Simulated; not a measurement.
Task: CuI (zinc blende, space group No. 216) is relaxed with the unnamed program at the PBE level (PAW). What lattice parameters of the conventional cell result?

Result: a = 6.079 Å.

Task: Is it a metal or does it have a gap at this level?

Result: A gap of 1.10 eV, direct.

Measured, for comparison: gap (eV) 3.12 [temperature not stated; as given in arXiv:2211.14644] against 1.10; a (Å) 6.053 [temperature not stated; as given in arXiv:2305.18931] against 6.079. The calculation is for a static lattice.

Space group F-43m (zinc blende). The cell was relaxed with PBE under the symmetry of its start; phonons on a q-mesh show no instability. The run is not spin-polarised. Scalar-relativistic: spin–orbit coupling is off unless named, which matters more the heavier the elements.

Potentials: the later of the program's two PAW sets.
